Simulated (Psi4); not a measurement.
# CHCl2F (dichlorofluoromethane): PBE0/def2-SVPD

What is the vertical singlet–triplet gap of CHCl2F (dichlorofluoromethane) at PBE0/def2-SVPD? 

The results are computed with Psi4 1.11.

1 further run of the same task is left out (set aside as unsound or not needed).

**What was measured.**

NIST CCCBDB quotes, for the gas: dipole moment 1.29 D.

The results are compared with them further down.

## Step 1: Starting point

CHCl2F: 5 atoms, total charge 0, spin state singlet. SMILES: `FC(Cl)Cl`. Geometry: relaxed at PBE0-D4/def2-TZVP.

Bond lengths: F1–C2 1.340 Å, C2–Cl3 1.759 Å, C2–Cl4 1.759 Å, C2–H5 1.088 Å. Angles: F1–C2–Cl3 109.4°, F1–C2–Cl4 109.4°, Cl3–C2–Cl4 111.6°, F1–C2–H5 109.7°, Cl3–C2–H5 108.4°, Cl4–C2–H5 108.4°.

## Step 2: Energy and forces at PBE0/def2-SVPD

chcl2f.xyz reads:

```xyz
5
CHCl2F
F     -0.590600     0.132500     1.230400
C      0.006400     0.099400     0.030700
Cl     1.459900    -0.886800     0.126900
Cl    -1.120400    -0.525200    -1.167100
H      0.294600     1.106400    -0.262500
```

chcl2f_ase.py reads:

```python
import numpy as np
from ase.calculators.psi4 import Psi4
from ase.io import read

mol = read('chcl2f.xyz')
calc = Psi4(atoms=mol, method='pbe0', basis='def2-SVPD', memory='1600MB', num_threads=1, charge=0, multiplicity=1, label='calc')
calc.psi4.set_options({'puream': True, 'e_convergence': 1e-09, 'd_convergence': 1e-08, 'scf_type': 'pk', 'dft_radial_points': 99, 'dft_spherical_points': 590})
mol.calc = calc

forces = mol.get_forces()
print(f'energy: {mol.get_potential_energy():.6f} eV')
print('forces / eV A^-1')
print(np.round(forces, 5))
```

Launch:

```sh
$ python chcl2f_ase.py
```

calc.dat:

```text
[...]
  Running in c1 symmetry.
[...]
  Nuclear repulsion =  211.954260524294256
[...]
  Multiplicity = 1
[...]
  Nalpha       = 25
  Nbeta        = 25
[...]
    Number of basis functions: 105
[...]
   @RKS iter   1: -1058.09201351056686    1.31107e-02   2.77698e-03 ADIIS/DIIS
[...]
   @RKS iter  10: -1058.12453520261806   -2.61480e-11   9.94985e-09 DIIS
[...]
    Orbital Energies [Eh]
    ---------------------
    Doubly Occupied:
       1A   -101.722135     2A   -101.722080     3A    -24.833340
       4A    -10.448948     5A     -9.570574     6A     -9.570540
       7A     -7.312308     8A     -7.312293     9A     -7.302134
      10A     -7.302131    11A     -7.301946    12A     -7.301930
      13A     -1.292938    14A     -0.947497    15A     -0.879220
      16A     -0.704490    17A     -0.599078    18A     -0.559747
      19A     -0.554344    20A     -0.443049    21A     -0.437931
      22A     -0.379676    23A     -0.357513    24A     -0.353396
      25A     -0.341150
[...]
  @RKS Final Energy: -1058.12453520261806
   => Energetics <=
    Nuclear Repulsion Energy =            211.9542605242942557
    One-Electron Energy =               -1882.3963350680667190
    Two-Electron Energy =                 666.9178811474827171
    DFT Exchange-Correlation Energy =     -54.6003418063284869
    Empirical Dispersion Energy =           0.0000000000000000
    VV10 Nonlocal Energy =                  0.0000000000000000
    Total Energy =                      -1058.1245352026180626
[...]
 Multipole Moments:
 ------------------------------------------------------------------------------------
     Multipole            Electronic (a.u.)      Nuclear  (a.u.)        Total (a.u.)
 ------------------------------------------------------------------------------------
 L = 1.  Multiply by 2.5417464519 to convert [e a0] to [Debye]
 Dipole X            :         -0.3820056            0.5410048            0.1589993
 Dipole Y            :         -0.9691153            1.4021284            0.4330131
 Dipole Z            :          0.4908446           -0.6868901           -0.1960455
 Magnitude           :                                                    0.5012134
[...]
  -Total Gradient:
     Atom            X                  Y                   Z
    ------   -----------------  -----------------  -----------------
       1       -0.000264186724    -0.000027901416     0.000520769256
       2        0.002171880820     0.003407265629    -0.003381465642
       3       -0.002760593027     0.001564763370    -0.000584568493
       4        0.002385935755     0.000838612143     0.001995280094
       5       -0.001540733209    -0.005791218920     0.001462964968
[...]
```

On the terminal:

```text
energy: -28793.035189 eV
forces / eV A^-1
[[ 0.01359  0.00143 -0.02678]
 [-0.11168 -0.17521  0.17388]
 [ 0.14196 -0.08046  0.03006]
 [-0.12269 -0.04312 -0.1026 ]
 [ 0.07923  0.2978  -0.07523]]
```

Wall time 32 s (1 thread of Intel Xeon Platinum 8259CL at 2.50GHz (Skylake/Cascade Lake), shared host); peak memory 0.65 GiB.

## Step 3: The triplet: the energy at UPBE0/def2-SVPD

job.inp reads:

```
memory 1.6 GB

molecule {
  0 3
  F
  C 1 1.340442
  Cl 2 1.759121 1 109.44472
  Cl 2 1.759127 1 109.44475 3 122.53864
  H 2 1.087692 1 109.65805 3 -118.72859
  symmetry c1
  no_reorient
  no_com
}

set basis def2-SVPD
set reference uks
set puream true
set e_convergence 1e-09
set d_convergence 1e-08
set scf_type pk
set dft_radial_points 99
set dft_spherical_points 590
set maxiter 100

E, wfn = energy('pbe0', return_wfn=True)
oeprop(wfn, 'LOWDIN_CHARGES', 'MULLIKEN_CHARGES', 'MAYER_INDICES')
```

Launch:

```sh
$ psi4 -n 1 job.inp job.out
```

job.out, cut to the lines that bear on the results:

```text
[...]
  Running in c1 symmetry.
[...]
  Nuclear repulsion =  211.954273436099840
[...]
  Multiplicity = 3
[...]
  Nalpha       = 26
  Nbeta        = 24
[...]
    Number of basis functions: 105
[...]
   @UKS iter   1: -1057.83118337242195    2.73941e-01   3.15100e-03 DIIS/ADIIS
[...]
   @UKS iter  17: -1057.88234329978718   -3.18323e-12   5.85678e-09 DIIS
[...]
   @S^2 Observed:                2.006707767E+00
[...]
  @UKS Final Energy: -1057.88234329978718
   => Energetics <=
    Nuclear Repulsion Energy =            211.9542734360998395
    One-Electron Energy =               -1881.5393445550123488
    Two-Electron Energy =                 666.3013247775521677
    DFT Exchange-Correlation Energy =     -54.5985969584268673
    Empirical Dispersion Energy =           0.0000000000000000
    VV10 Nonlocal Energy =                  0.0000000000000000
    Total Energy =                      -1057.8823432997871805
[...]
 Multipole Moments:
 ------------------------------------------------------------------------------------
     Multipole            Electronic (a.u.)      Nuclear  (a.u.)        Total (a.u.)
 ------------------------------------------------------------------------------------
 L = 1.  Multiply by 2.5417464519 to convert [e a0] to [Debye]
 Dipole X            :          0.8980352           -1.2574498           -0.3594147
 Dipole Y            :         -0.4922652            0.6892668            0.1970016
 Dipole Z            :         -0.6200552            0.8210959            0.2010407
 Magnitude           :                                                    0.4565150
[...]
  Mulliken Charges: (a.u.)
   Center  Symbol    Alpha    Beta     Spin     Total
       1     F     4.66447  4.69447 -0.03000 -0.35894
       2     C     2.87264  2.43446  0.43818  0.69289
       3    CL     9.03693  8.22188  0.81504 -0.25881
       4    CL     9.03701  8.22178  0.81523 -0.25879
       5     H     0.38895  0.42741 -0.03846  0.18364
   Total alpha = 26.00000, Total beta = 24.00000, Total charge = -0.00000
  Lowdin Charges: (a.u.)
   Center  Symbol    Alpha    Beta     Spin     Total
       1     F     4.64812  4.61433  0.03379 -0.26245
[...]
```

Wall time 44 s (1 thread of Intel Xeon Platinum 8259CL at 2.50GHz (Skylake/Cascade Lake), shared host); peak memory 0.63 GiB.

## Step 4: Outcome

At PBE0/def2-SVPD:

```
                                        quantity           value
                           singlet: total energy  -1058.12454 Eh
                          singlet: dipole moment          1.27 D
                            singlet: HOMO energy        -9.28 eV
                            singlet: LUMO energy        -0.53 eV
                          singlet: HOMO–LUMO gap         8.76 eV
               singlet: largest force on an atom      0.317 eV/Å
                           triplet: total energy  -1057.88234 Eh
                          triplet: dipole moment          1.16 D
     triplet: HOMO energy (highest over α and β)        -2.92 eV
                                   triplet: ⟨S²⟩           2.007
vertical energy of the triplet above the singlet        6.590 eV
```

In words: At this shape the triplet lies 6.59 eV (152 kcal/mol) above the singlet. The largest force (singlet) is 0.32 eV/Å: the shape isn't a stationary point for this species at this level. At PBE0/def2-SVPD: Experiment gives 1.29 D for the dipole moment (NIST CCCBDB), so the computed value is 0.02 D (1.2 %) too low. Mulliken charges (triplet) run from -0.36 on F1 to +0.69 on C2; in a basis this large or diffuse they mean little.
